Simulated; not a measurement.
# BC+ (singlet): inputs that go wrong at distance B1–C2 = 2.819 Å

3 inputs are run for BC+ (singlet) as typed; the log has to tell whether the result can be used and what must change.

Method: the settings change from run to run; program: unnamed code, Gaussian basis.

18 further runs of the same task are left out: 1 for a known fault of the program, 1 for a mislabelled method, 14 that didn't finish, 2 set aside as unsound or not needed.

## Step 1: The system

The geometry derives from a PBE0/def2-TZVP stationary point (not a proven minimum). One bond is set to the value named and the two fragments are kept rigid.

2 atoms, charge 1, spin multiplicity 1.

Atoms are counted from 1 here; the program's logs count them from 0.

No contacts short enough for the rule that draws bonds.

## Step 2: Try 1

Input file in.yaml:

```yaml
crystal:
  periodic: [false, false, false]
  atoms:
    - {symbol: B, position_ang: [0.000000, 0.000000, 0.000000]}
    - {symbol: C, position_ang: [0.000000, 0.000000, 2.819000]}
basis:
  gaussian: {orbitals: def2-mTZVP}
total_charge: 1
hamiltonian: {xc: r2scan}
correlation: {method: sc_nevpt2, electrons: outside_noble_gas, active_space: {window: {electrons: 2, orbitals: 2}}}
```

Started as:

```sh
> dft run in.yaml --threads 1 --pin off --events-out ev --progress --plain --max-ram 2393MiB
```

What it wrote:

```text
Error: invalid value for `correlation.active_space`: it starts from restricted Hartree–Fock orbitals; set hamiltonian.xc: hf without magnetization.spin_polarized
```

Wall time 0.03 s (1 thread of Arm Neoverse V2, shared host).

Diagnosis: The run was refused. An active space is asked on a functional's orbitals. To mend it, start from Hartree-Fock.

## Step 3: Try 2

Input file in.yaml:

```yaml
crystal:
  periodic: [false, false, false]
  atoms:
    - {symbol: B, position_ang: [0.000000, 0.000000, 0.000000]}
    - {symbol: C, position_ang: [0.000000, 0.000000, 2.819000]}
basis:
  gaussian: {orbitals: 6-31G}
total_charge: 1
magnetization: {spin_polarized: true, initial_magnetization: 1}
correlation: {method: mp2, electrons: outside_noble_gas}
accuracy: high
output: {forces: true}
```

Launched as before.

What it wrote:

```text
Error: a molecule whose nuclei and cores have a total charge of 11 cannot have a net charge of 1 together with 1 unpaired electrons
```

Run time: 0.03 s. Hardware: 1 thread of Arm Neoverse V2, shared host.

Diagnosis: The run was refused. The number of unpaired electrons doesn't fit the electron count. To mend it, make charge and initial_magnetization agree.

## Step 4: Try 3

Input file in.yaml:

```yaml
crystal:
  periodic: [false, false, false]
  atoms:
    - {symbol: B, position_ang: [0.000000, 0.000000, 0.000000]}
    - {symbol: C, position_ang: [0.000000, 0.000000, 2.819000]}
basis:
  gaussian: {orbitals: "6-31++G**"}
total_charge: 1
correlation: {active_space: {ras: {orbitals: [3, 0, 33], electrons: 3, max_holes: 2, max_particles: 2}, fixed_orbitals: true}}
accuracy: high
output: {forces: true}
```

The command is unchanged.

What it wrote:

```text
Functional definition: HF
  name "HF"
  cite "Fock, Z. Phys. 61, 126 (1930) doi:10.1007/BF01340294"
  parent pbe
  exchange = exact_x
  correlation = 0
662 factors; integrals over basis functions are off by at most 2.7e-9 eV
mean field evaluation 1: about -1683.0975 eV, gradient 7.7e0 eV
mean field evaluation 2: about -1683.0972 eV, gradient 7.7e0 eV
mean field evaluation 4: about -1683.3532 eV, gradient 6.2e-1 eV
mean field evaluation 8: about -1683.3556 eV, gradient 2.5e-4 eV
mean field evaluation 16: about -1682.3324 eV, gradient 4.4e-2 eV
mean field evaluation 32: about -1683.3557 eV, gradient 5.2e-2 eV
mean field -1683.35561177 eV, -61.8621777131 hartree, gradient 2.2e-8 eV, S^2 0.000000; 7 other end points of the search recorded, 0 dependent functions left out
reference -1683.35561177 eV, -61.8621777131 hartree; 5, 5 occupied and 33, 33 virtual orbitals, 662 factors
Error: 3 electrons in 36 orbitals form no window around the highest filled level of the reference
```

It took 0.27 s on 1 thread of Arm Neoverse V2, shared host.

What is wrong: The run stopped with an error. The electron count of the restricted space is wrong. Cure: count the correlated electrons again.

## Step 5: Summary

| try | level | ended | cause | time |
| --- | --- | --- | --- | --- |
| 1 | NEVPT2(2,2)/def2-mTZVP | refused | an active space is asked on a functional's orbitals | 0.03 s |
| 2 | MP2 on UHF/6-31G | refused | the number of unpaired electrons doesn't fit the electron count | 0.03 s |
| 3 | CISD/6-31++G** | stopped by an error | the electron count of the restricted space is wrong | 0.27 s |

2 refused, 1 stopped by an error.
